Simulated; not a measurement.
# CH2B (doublet): correlated methods under varied settings at scale of all distances = 1.481, part 2 of 2

Gaussian basis; the settings change from run to run.

## Step 7: CCSD on UHF/cc-pVDZ

Contents of in.yaml:

```yaml
crystal:
  periodic: [false, false, false]
  atoms:
    - {symbol: B, position_ang: [0.000000, 0.000000, 1.224048]}
    - {symbol: C, position_ang: [0.000000, 0.000000, -0.822464]}
    - {symbol: H, position_ang: [0.000000, -1.370159, -1.664191]}
    - {symbol: H, position_ang: [0.000000, 1.370159, -1.664191]}
basis:
  gaussian: {orbitals: cc-pVDZ}
magnetization: {spin_polarized: true, initial_magnetization: 1}
correlation: {method: ccsd, electrons: all}
```

Started as:

```bash
> dft run in.yaml --threads 1 --pin off --events-out ev --progress --plain --max-ram 2393MiB
```

The program printed, cut to the lines that bear on the results:

```text
Functional definition: HF
  name "HF"
  cite "Fock, Z. Phys. 61, 126 (1930) doi:10.1007/BF01340294"
  parent pbe
[...]
358 factors; integrals over basis functions are off by at most 1.3e-3 eV
[...]
mean field -1724.10580974 eV, -63.3597198672 hartree, gradient 2.4e-6 eV, S^2 1.284307; 26 other end points of the search recorded, 0 dependent functions left out
determinant -1724.10580974 eV, -63.3597198672 hartree, with singles and doubles -1730.40755478 eV, -63.5913047256 hartree
determinant -1723.05209087 eV, -63.3209964129 hartree, with singles and doubles -1728.73598150 eV, -63.5298755408 hartree
determinant -1722.97813367 eV, -63.3182785357 hartree, with singles and doubles -1728.45359617 eV, -63.5194980713 hartree
determinant -1722.64016363 eV, -63.3058583661 hartree, with singles and doubles -1728.63095994 eV, -63.5260160696 hartree
[...]
determinant -1721.93264546 eV, -63.2798575529 hartree, with singles and doubles -1727.54669831 eV, -63.4861701898 hartree
determinant -1721.59362499 eV, -63.2673987802 hartree, with singles and doubles -1727.80091038 eV, -63.4955123109 hartree
determinant -1721.42030259 eV, -63.2610292996 hartree, with singles and doubles -1728.75022683 eV, -63.5303990469 hartree
determinant -1720.97227622 eV, -63.2445646343 hartree, with singles and doubles -1727.17377397 eV, -63.4724654729 hartree
determinant -1720.74780219 eV, -63.2363153656 hartree, with singles and doubles -1726.41545728 eV, -63.4445978486 hartree
determinant -1724.05391209 eV, -63.3578126635 hartree, with singles and doubles -1730.45295393 eV, -63.5929731137 hartree
reference -1724.10580974 eV, -63.3597198672 hartree; 7, 6 occupied and 31, 32 virtual orbitals, 358 factors
second order -4.61998160 eV of doubles, -0.00000000 eV of singles
cycle   1  -6.30771765 eV  change   -6.0e-3 eV  update   1.2e-2
[...]
cycle  12  -6.34913515 eV  change   -3.7e-6 eV  update   7.2e-6
Total energy: -1730.45494489 eV, -63.5930462803 hartree
```

It took 7.5 s on 1 thread of Arm Neoverse V1, shared host.

From the report: ⟨S²⟩ of the determinant 1.284 (pure doublet: 0.75); correlation -6.3491 eV; T1 0.080; largest double amplitude 0.09. The determinant is far from a pure spin state, so its energy mixes those of several spin states (harmless only where they are near-degenerate, as at dissociation).

## Step 8: MRCISD+Q(relaxed)(1,3)/6-31G*

Edit in.yaml of step 7 so:

```diff
@@ -8,4 +8,5 @@
 basis:
-  gaussian: {orbitals: cc-pVDZ}
-magnetization: {spin_polarized: true, initial_magnetization: 1}
-correlation: {method: ccsd, electrons: all}
+  gaussian: {orbitals: "6-31G*"}
+magnetization: {spin_polarized: false, initial_magnetization: 1}
+correlation: {method: fic_mrcisd_q_relaxed, electrons: outside_noble_gas, active_space: {window: {electrons: 1, orbitals: 3}}}
+scf: {lower_state_search: off}
```

Launched as before.

The program printed, cut to the lines that bear on the results:

```text
Functional definition: HF
  name "HF"
  cite "Fock, Z. Phys. 61, 126 (1930) doi:10.1007/BF01340294"
  parent pbe
[...]
348 factors; integrals over basis functions are off by at most 7.9e-4 eV
[...]
mean field -1723.30320899 eV, -63.3302248333 hartree, gradient 2.6e-6 eV, S^2 0.750000; 0 other end points of the search recorded, 0 dependent functions left out
reference -1723.30320899 eV, -63.3302248333 hartree; 7, 6 occupied and 27, 28 virtual orbitals, 348 factors
state -1723.30320899 eV, -63.3302248333 hartree
contracted CI cycle   1: correlation 0.00000000 eV, 0.0000000000 hartree, residual 1.76e1 eV
contracted CI cycle   2: correlation -5.18406170 eV, -0.1905107537 hartree, residual 3.91e0 eV
contracted CI cycle   3: correlation -5.55458012 eV, -0.2041270543 hartree, residual 1.56e0 eV
contracted CI cycle   4: correlation -5.61231400 eV, -0.2062487352 hartree, residual 6.00e-1 eV
contracted CI cycle   5: correlation -5.62057727 eV, -0.2065524051 hartree, residual 2.14e-1 eV
contracted CI cycle   6: correlation -5.62185849 eV, -0.2065994890 hartree, residual 8.53e-2 eV
contracted CI cycle   7: correlation -5.62202503 eV, -0.2066056092 hartree, residual 2.71e-2 eV
contracted CI cycle   8: correlation -5.62204234 eV, -0.2066062454 hartree, residual 1.06e-2 eV
contracted CI cycle   9: correlation -5.62204513 eV, -0.2066063479 hartree, residual 4.37e-3 eV
contracted CI cycle  10: correlation -5.62204556 eV, -0.2066063636 hartree, residual 1.71e-3 eV
contracted CI cycle  11: correlation -5.62204563 eV, -0.2066063660 hartree, residual 6.38e-4 eV
contracted CI cycle  12: correlation -5.62204564 eV, -0.2066063664 hartree, residual 2.73e-4 eV
state -1723.30320899 eV, -63.3302248333 hartree; corrected -1729.81045007 eV, -63.5693615325 hartree
WARN: 2 active orbitals are nearly empty or full. The corrections depend on them more than the energy does, and are more stable in an active space without them
Total energy: -1729.81045007 eV, -63.5693615325 hartree
Checks for a lower state left out: stability, starts, cluster_reference, orbital_swaps, neighbouring_geometries, increment
```

It took 0.45 s on 1 thread of Arm Neoverse V1, shared host.

From the report: 2 determinants; active occupations 1.00, 0.00, 0.00. The report marks this result as in doubt.

## Step 9: CCSDT on ROHF/cc-pVDZ

Edit in.yaml of step 8 so:

```diff
@@ -8,5 +8,4 @@
 basis:
-  gaussian: {orbitals: "6-31G*"}
+  gaussian: {orbitals: cc-pVDZ}
 magnetization: {spin_polarized: false, initial_magnetization: 1}
-correlation: {method: fic_mrcisd_q_relaxed, electrons: outside_noble_gas, active_space: {window: {electrons: 1, orbitals: 3}}}
-scf: {lower_state_search: off}
+correlation: {method: ccsdt, electrons: valence}
```

The command is unchanged.

The program printed, cut to the lines that bear on the results:

```text
Functional definition: HF
  name "HF"
  cite "Fock, Z. Phys. 61, 126 (1930) doi:10.1007/BF01340294"
  parent pbe
[...]
704 factors; integrals over basis functions are off by at most 1.8e-7 eV
[...]
mean field -1723.76325003 eV, -63.3471310300 hartree, gradient 1.9e-6 eV, S^2 0.750000; 8 other end points of the search recorded, 0 dependent functions left out
[...]
determinant -1723.76325003 eV, -63.3471310300 hartree, with singles and doubles -1730.40429532 eV, -63.5911849428 hartree
determinant -1721.35131127 eV, -63.2584939152 hartree, with singles and doubles -1727.78732860 eV, -63.4950131898 hartree
determinant -1721.02934045 eV, -63.2466617061 hartree, with singles and doubles -1728.64714468 eV, -63.5266108478 hartree
determinant -1720.43698813 eV, -63.2248931596 hartree, with singles and doubles -1727.09714933 eV, -63.4696495693 hartree
unrestricted determinant -1724.10581908 eV, -63.3597202101 hartree, S^2 1.2843
2 core orbitals not correlated: weight in the atoms' cores, before any rotation towards them, 1.000 or more for the frozen orbitals, at most 0.000 for the correlated occupied ones
reference -1723.76325003 eV, -63.3471310300 hartree; 5, 4 occupied and 31, 32 virtual orbitals, 704 factors
second order -5.22277652 eV of doubles, -0.07382669 eV of singles
cycle   1  -6.02712670 eV  change   -7.3e-1 eV  update   1.2e-1
[...]
cycle  24  -6.99566311 eV  change    2.4e-7 eV  update   3.4e-7
Total energy: -1730.75891314 eV, -63.6042169073 hartree
```

Wall time 9.5 s (1 thread of Arm Neoverse V1, shared host).

From the report: correlation -6.9957 eV; T1 0.037; largest double amplitude 0.09.

## Step 10: CISD/pcseg-2

Edit in.yaml of step 9 so:

```diff
@@ -8,4 +8,4 @@
 basis:
-  gaussian: {orbitals: cc-pVDZ}
+  gaussian: {orbitals: pcseg-2, fitting: {mean_field: def2-universal-jkfit}}
 magnetization: {spin_polarized: false, initial_magnetization: 1}
-correlation: {method: ccsdt, electrons: valence}
+correlation: {active_space: {ras: {orbitals: [4, 1, 81], electrons: 9, max_holes: 2, max_particles: 2}, fixed_orbitals: true}}
```

The command is unchanged.

The program printed:

```text
Functional definition: HF
  name "HF"
  cite "Fock, Z. Phys. 61, 126 (1930) doi:10.1007/BF01340294"
  parent pbe
  exchange = exact_x
  correlation = 0
186 factors; integrals over basis functions are off by at most 1.4e0 eV
mean field evaluation 1: about -1722.5489 eV, gradient 1.3e1 eV
mean field evaluation 2: about -1723.3575 eV, gradient 7.5e0 eV
mean field evaluation 4: about -1723.8597 eV, gradient 1.5e0 eV
mean field evaluation 8: about -1723.8910 eV, gradient 1.8e-6 eV
mean field evaluation 16: about -1721.4075 eV, gradient 2.4e0 eV
mean field evaluation 32: about -1721.2436 eV, gradient 5.2e-2 eV
mean field -1723.89103708 eV, -63.3518271175 hartree, gradient 1.8e-6 eV, S^2 0.750000; 7 other end points of the search recorded, 0 dependent functions left out
reference -1723.89103708 eV, -63.3518271175 hartree; 7, 6 occupied and 81, 82 virtual orbitals, 186 factors
state -1730.44585967 eV, -63.5927124047 hartree
Total energy: -1730.44585967 eV, -63.5927124047 hartree
```

Run time: 9.5 s. Hardware: 1 thread of Arm Neoverse V1, shared host; peak memory 0.29 GiB.

From the report: 74,894 determinants.

## Step 11: All runs side by side

 † marks a result that the program doubts.

```
                                                                       level         correlated  functions  energy (eV)    time
CCSDT(Q)/B/STO-3G (beside a point charge, on B3LYP orbitals, relativity set)  outside noble gas         12   -1704.4505  0.84 s
                                                      CCSD(T) on ROHF/STO-3G            valence         12   -1703.9155  0.63 s
                                 CASSCF(1,5)/cc-pVDZ (beside a point charge)                            38   -1724.0203  0.51 s
                                  BCCD on ROHF/6-31G (beside a point charge)  outside noble gas         22   -1728.1479   2.4 s
                    BCCD(T)/6-31G (beside a point charge, on B3LYP orbitals)  outside noble gas         22   -1728.2813   1.8 s
                                                         CCSD on UHF/cc-pVDZ                all         38   -1730.4549   7.5 s
                                             MRCISD+Q(relaxed)(1,3)/6-31G* †  outside noble gas         34   -1729.8105  0.45 s
                                                       CCSDT on ROHF/cc-pVDZ            valence         38   -1730.7589   9.5 s
                                                                CISD/pcseg-2            valence         88   -1730.4459   9.5 s
```

## Step 12: Outcome

This closing draws on all 2 parts.

```
quantity                                    value
    runs                                        9
quickest  MRCISD+Q(relaxed)(1,3)/6-31G* †, 0.45 s
 slowest             CCSDT on ROHF/cc-pVDZ, 9.5 s
```

In words: Total energies in different bases, with other cores or another treatment of relativity can't be set against each other. CCSDT on ROHF/cc-pVDZ took 21 times as long as MRCISD+Q(relaxed)(1,3)/6-31G* †; the jobs differ in more than the method.
